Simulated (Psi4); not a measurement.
# CCSD(T)/cc-pVTZ run of CS2 (carbon disulfide)

What is the energy change on altering one bond length of CS2 (carbon disulfide) at CCSD(T)/cc-pVTZ? 

Program for the calculation: Psi4 1.11.

**What is known from experiment.**

Electron diffraction from laser-aligned molecules in a helium-seeded jet, at a rotational temperature near 30 K, gives a C–S distance of $1.53 \pm 0.03$ Å and an S–S distance of $3.11 \pm 0.03$ Å, consistent with the electronic ground state [1]. Twice the first equals the second within the errors, as a linear molecule requires.

Infrared spectroscopy places the antisymmetric stretch of $^{13}\mathrm{CS_2}$, formed in an irradiated ice of $^{13}\mathrm{C}^{18}\mathrm{O}$ and $\mathrm{CS_2}$ at 7 K, at $1468\ \mathrm{cm^{-1}}$ [2]. The heavier carbon alone lowers this mode by roughly $50\ \mathrm{cm^{-1}}$.

Ultraviolet absorption of jet-cooled vapour, quoted from earlier work, gives $392\ \mathrm{cm^{-1}}$ for the symmetric stretch and $426\ \mathrm{cm^{-1}}$ for the bend of the bent excited state $^1B_2(^1\Sigma_u^+)$ [3]. Quantum beats in time-resolved photoelectron imaging give level spacings of $386 \pm 17$ and $424 \pm 17\ \mathrm{cm^{-1}}$ for the same modes [3], in agreement with absorption. An earlier two-photon study put the antisymmetric stretch of this state at $1567\ \mathrm{cm^{-1}}$ [3]. This value needs caution: the same band was not observed in one-photon absorption, and it exceeds the ground-state value although excitation weakens the bonds.

Hard X-ray photoelectron spectroscopy of the gas reaches states with two 1s holes on one atom and an electron promoted to an empty orbital. Relative to the neutral ground state, a peak at about $639.0 \pm 0.7$ eV is essentially C $1s^{-2}(7\sigma_g^*)$, and one at about $5148.0 \pm 0.7$ eV is assigned to S $1s^{-2}(5\pi^*)$, though it may comprise two states [4]. For the sulphur state, relativity raises the energy by far more than the quoted uncertainty.

Sources

[1] "Imaging of Alignment, Deformation and Dissociation of CS2 Molecules using Ultrafast Electron Diffraction" (2014, arXiv:1410.6429)
[2] "Ice origins of OCS and chemistry of CS2-bearing ice mantles" (2024, arXiv:2410.07736)
[3] "Excited-State Dynamics of CS2 Studied by Photoelectron Imaging with a Time Resolution of 22 fs" (2011, doi:10.1002/asia.201100458)
[4] "Cationic double K-hole pre-edge states of CS2 and SF6" (2017, doi:10.1038/s41598-017-13607-6)

The runs below aren't set against these values.

### Step 1. The structure to begin with

The species is CS2 (3 atoms), meant as a singlet with charge 0. SMILES: `S=C=S`. Geometry: relaxed at PBE0-D4/def2-TZVP.

Bond lengths: S1–C2 1.548 Å, C2–S3 1.548 Å. Angles: S1–C2–S3 180.0°.

### Step 2. The energy at CCSD(T)/cc-pVTZ

input.dat reads:

```
memory 1600 mb

molecule {
  0 1
  S      1.357000    -0.156000     0.729100
  C      0.000000     0.000000     0.000000
  S     -1.357000     0.156000    -0.729100
  symmetry c1
}

set globals {
  basis           cc-pVTZ
  puream          true
  e_convergence   1e-09
  d_convergence   1e-08
  scf_type        pk
  num_frozen_docc 11
}

e_tot = energy('ccsd(t)')
```

Run with:

```bash
$ psi4 input.dat output.dat -n 1
```

output.dat:

```text
[...]
  Running in c1 symmetry.
[...]
  Nuclear repulsion =  109.366273386320273
[...]
  Multiplicity = 1
[...]
  Nalpha       = 19
  Nbeta        = 19
[...]
    Number of basis functions: 98
[...]
   @RHF iter   1:  -832.94647364418040   -3.83615e-01   1.94321e-03 DIIS/ADIIS
[...]
   @RHF iter   9:  -832.96699866573761   -4.54747e-11   7.04736e-09 DIIS
[...]
    Orbital Energies [Eh]
    ---------------------
    Doubly Occupied:
       1A    -91.988842     2A    -91.988842     3A    -11.399511
       4A     -8.993340     5A     -8.993317     6A     -6.674463
       7A     -6.674449     8A     -6.672308     9A     -6.672308
      10A     -6.672306    11A     -6.672306    12A     -1.145093
      13A     -1.021520    14A     -0.677337    15A     -0.581820
      16A     -0.526857    17A     -0.526857    18A     -0.371954
      19A     -0.371954
[...]
  @RHF Final Energy:  -832.96699866573761
   => Energetics <=
    Nuclear Repulsion Energy =            109.3662733863202732
    One-Electron Energy =               -1367.4157775807577764
    Two-Electron Energy =                 425.0825055286999259
    Total Energy =                       -832.9669986657376057
[...]
 Multipole Moments:
 ------------------------------------------------------------------------------------
     Multipole            Electronic (a.u.)      Nuclear  (a.u.)        Total (a.u.)
 ------------------------------------------------------------------------------------
 L = 1.  Multiply by 2.5417464519 to convert [e a0] to [Debye]
 Dipole X            :          0.0000000            0.0000000            0.0000000
 Dipole Y            :         -0.0000000            0.0000000           -0.0000000
 Dipole Z            :          0.0000000            0.0000000            0.0000000
 Magnitude           :                                                    0.0000000
[...]
      * MP2 total energy                      = -833.460826437412720
[...]
      * CCSD total energy                     = -833.472549084223601
[...]
      * CCSD(T) total energy                  = -833.507052235144783
[...]
```

Wall time 47 s (1 thread of AMD EPYC 7R43 (Zen 3), shared host); peak memory 0.77 GiB.

### Step 3. The distorted shape at the same level

input.json reads:

```json
{
  "schema_name": "qcschema_input",
  "schema_version": 1,
  "molecule": {
    "schema_name": "qcschema_molecule",
    "schema_version": 2,
    "symbols": ["S", "C", "S"],
    "geometry": [2.94901777, -0.33901687, 1.58447299, 0.0, 0.0, 0.0, -2.56435835, 0.29479728, -1.37779932],
    "molecular_charge": 0,
    "molecular_multiplicity": 1,
    "fix_symmetry": "c1",
    "fix_com": true,
    "fix_orientation": true
  },
  "driver": "energy",
  "model": {
    "method": "ccsd(t)",
    "basis": "cc-pVTZ"
  },
  "keywords": {
    "puream": true,
    "e_convergence": 1e-09,
    "d_convergence": 1e-08,
    "scf_type": "pk",
    "num_frozen_docc": 11
  }
}
```

Run with:

```bash
$ psi4 --qcschema input.json -n 1 --memory 1600MB
```

stdout:

```text
[...]
  Running in c1 symmetry.
[...]
  Nuclear repulsion =  102.034540736847376
[...]
  Multiplicity = 1
[...]
  Nalpha       = 19
  Nbeta        = 19
[...]
    Number of basis functions: 98
[...]
   @RHF iter   1:  -832.89003169830107   -6.90745e-01   2.57910e-03 ADIIS/DIIS
[...]
   @RHF iter  12:  -832.93101417391563   -3.97904e-12   2.32965e-09 DIIS
[...]
    Orbital Energies [Eh]
    ---------------------
    Doubly Occupied:
       1A    -92.025157     2A    -91.985076     3A    -11.435400
       4A     -9.028600     5A     -8.981760     6A     -6.709287
       7A     -6.707519     8A     -6.707519     9A     -6.662198
      10A     -6.660431    11A     -6.660431    12A     -1.133154
      13A     -0.969989    14A     -0.697388    15A     -0.567140
      16A     -0.510749    17A     -0.510749    18A     -0.367894
      19A     -0.367894
[...]
  @RHF Final Energy:  -832.93101417391563
   => Energetics <=
    Nuclear Repulsion Energy =            102.0345407368473758
    One-Electron Energy =               -1352.5544418839290302
    Two-Electron Energy =                 417.5888869731659270
    Total Energy =                       -832.9310141739156279
[...]
 Multipole Moments:
 ------------------------------------------------------------------------------------
     Multipole            Electronic (a.u.)      Nuclear  (a.u.)        Total (a.u.)
 ------------------------------------------------------------------------------------
 L = 1.  Multiply by 2.5417464519 to convert [e a0] to [Debye]
 Dipole X            :         -6.8519392            6.1545507           -0.6973885
 Dipole Y            :          0.7876848           -0.7075134            0.0801713
 Dipole Z            :         -3.6814774            3.3067787           -0.3746986
 Magnitude           :                                                    0.7957244
[...]
      * MP2 total energy                      = -833.429659789343532
[...]
      * CCSD total energy                     = -833.442169540304349
[...]
      * CCSD(T) total energy                  = -833.479663588016251
[...]
```

The result, in JSON:

```text
{
 "driver": "energy",
 "model": {
  "method": "ccsd(t)",
  "basis": "cc-pVTZ"
 },
 "success": true,
 "return_result": -833.4796635880163,
 "properties": {
  "calcinfo_nbasis": 98,
  "calcinfo_nmo": 98,
  "calcinfo_nalpha": 19,
  "calcinfo_nbeta": 19,
  "calcinfo_natom": 3,
  "nuclear_repulsion_energy": 102.03454073684738,
  "return_energy": -833.4796635880163,
  "scf_one_electron_energy": -1352.554441883929,
  "scf_two_electron_energy": 417.5888869731659,
  "scf_dipole_moment": [-0.6973885019514743, 0.08017134297359962, -0.3746986472263645],
  "scf_total_energy": -832.9310141739156,
  "scf_iterations": 12,
  "mp2_same_spin_correlation_energy": -0.13033251362634724,
  "mp2_opposite_spin_correlation_energy": -0.3683131018017861,
  "mp2_singles_energy": -7.015098180041034e-27,
  "mp2_doubles_energy": -0.49864561542813335,
  "mp2_correlation_energy": -0.49864561542813335,
  "mp2_total_energy": -833.4296597893435,
  "ccsd_same_spin_correlation_energy": -0.1140594538496762,
  "ccsd_opposite_spin_correlation_energy": -0.39709591253922316,
  "ccsd_singles_energy": 0.0,
  "ccsd_doubles_energy": -0.5111553663888994,
  "ccsd_correlation_energy": -0.5111553663888991,
  "ccsd_total_energy": -833.4421695403043,
  "ccsd_iterations": 16,
  "ccsd_prt_pr_correlation_energy": -0.548649414100804,
  "ccsd_prt_pr_total_energy": -833.4796635880163
 }
}
```

Run time: 44 s. Hardware: 1 thread of AMD EPYC 7R43 (Zen 3), shared host; peak memory 0.78 GiB.

### Step 4. Results

Level: CCSD(T)/cc-pVTZ, 11 core orbitals frozen.

```
                                                         quantity          value
                                        first shape: total energy  -833.50705 Eh
                 first shape: HOMO energy (Hartree–Fock orbitals)      -10.12 eV
                 first shape: LUMO energy (Hartree–Fock orbitals)        1.48 eV
               first shape: HOMO–LUMO gap (Hartree–Fock orbitals)       11.60 eV
        first shape: correlation energy (11 core orbitals frozen)     -540.1 mEh
                                      first shape: (T) correction     -34.50 mEh
                                       first shape: T1 diagnostic          0.019
                                    distorted shape: total energy  -833.47966 Eh
             distorted shape: HOMO energy (Hartree–Fock orbitals)      -10.01 eV
             distorted shape: LUMO energy (Hartree–Fock orbitals)        0.86 eV
           distorted shape: HOMO–LUMO gap (Hartree–Fock orbitals)       10.87 eV
    distorted shape: correlation energy (11 core orbitals frozen)     -548.6 mEh
                                  distorted shape: (T) correction     -37.49 mEh
                                   distorted shape: T1 diagnostic          0.027
energy change with the S1–C2 bond stretched from 1.548 to 1.781 Å       0.745 eV
```

In words: With the S1–C2 bond stretched from 1.548 to 1.781 Å the energy rises by 0.75 eV (17.2 kcal/mol). The first shape isn't relaxed at this level, so the change isn't measured from a minimum. The triples (first shape) make up 6.4 % of the correlation energy. The T1 diagnostic (distorted shape) of 0.027 is above the customary mark for such species, so a single reference may not serve. The triples (distorted shape) make up 6.8 % of the correlation energy.
